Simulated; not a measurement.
With plane-wave PAW r²SCAN, TiAl₃ in the tetragonal phase (I4/mmm; Al on 2b, Al on 4d, Ti on 2a) relaxes to a = 3.824 Å, c = 8.563 Å. Al on 2b has 12 nearest neighbours from 2.70 Å (cuboctahedral); Al on 4d has 12 nearest neighbours from 2.70 Å (cuboctahedral). Against the elements it lies at -0.43 eV/atom, with no fitted shifts.

Electronic character: metallic (no gap).

The bulk modulus is 115 GPa. The highest mode at Γ lies at 361 cm⁻¹. Bader charges are Al -0.31 to -0.28, Ti +0.91 e.

Measured, for comparison: ΔH_f (eV/atom) -0.38 [room temperature; 298 K; as given in Amanda Wang, Ryan Kingsbury, Matthew McDermott et al., Scientific Reports (2021), doi:10.1038/s41598-021-94550-5] against -0.43. The calculation is for a static lattice.

The cell was relaxed with r²SCAN under the symmetry of its start; of distortions, only those at the zone centre were tested. No spin polarisation was allowed. As this level gives no gap, phonon frequencies hold no LO–TO term and depend on the k-mesh and smearing (Fermi–Dirac, 0.1 eV here). Axis ratios of metals converge slowly with the k-mesh, so a and c are less sure than the volume. The references are the lowest solids computed at this level, not always the standard phases.

Potentials: the later of the program's two PAW sets.
